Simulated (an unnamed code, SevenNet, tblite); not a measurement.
## Zinc-blende GaP, elastic constant C44

Reference value: 70 GPa (measured, temperature not stated, no zero-point or thermal correction; as tabulated in Råsander and Moram (2015), arXiv:1505.02379).

Task: What do GFN2-xTB, SevenNet-l3i5, LDA, PBE, PBEsol, r²SCAN, B3LYP (VWN-RPA form), LC-ωPBE, PBE0, r²SCAN0, r²SCANh, Hartree–Fock give, and how far is each from the reference?

Result: 
```csv
level (code),value (GPa),cell (Å³/atom),difference (%)
GFN2-xTB (tblite),28.5,22.99,-59
SevenNet-l3i5,49.1,20.86,-30
LDA (unnamed code),71.0,19.59,+1.4
PBE (unnamed code),64.5,20.87,-7.9
PBEsol (unnamed code),67.4,20.11,-3.7
r²SCAN (unnamed code),73.1,20.25,+4.4
B3LYP (VWN-RPA form) (unnamed code),69.7,21.15,-0.4
LC-ωPBE (unnamed code),84.4,19.47,+21
PBE0 (unnamed code),72.5,20.35,+3.6
r²SCAN0 (unnamed code),77.3,20.05,+10.4
r²SCANh (unnamed code),74.9,20.17,+7.0
Hartree–Fock (unnamed code),82.9,21.35,+18.4
```

The reference's temperature isn't stated, so close values are not ranked against it. Off by more than 25 %, or 35 % on the side where a correction would as a rule narrow the miss (bounds picked here): GFN2-xTB (-59 %), SevenNet-l3i5 (-30 %).

The measured value isn't corrected to a static lattice, so vibrations enter the comparison. A static lattice is as a rule stiffer than a warm one, by over a tenth in soft solids.  GFN2-xTB: the method was fitted mainly to molecules. GFN2-xTB: the run uses a supercell at the zone centre in place of a k mesh. Each level is taken at its own relaxed cell. Cutoffs and k meshes differ between the levels. The unnamed code's density-functional and Hartree–Fock values are scalar-relativistic unless marked +SOC, with PAW data made under PBE.

Machine-learned potentials (SevenNet-l3i5) are trained on DFT data: a solid inside that data is no test of them.

Differences are worked out from the printed values.

The unnamed code is a quantum-chemistry and plane-wave program.
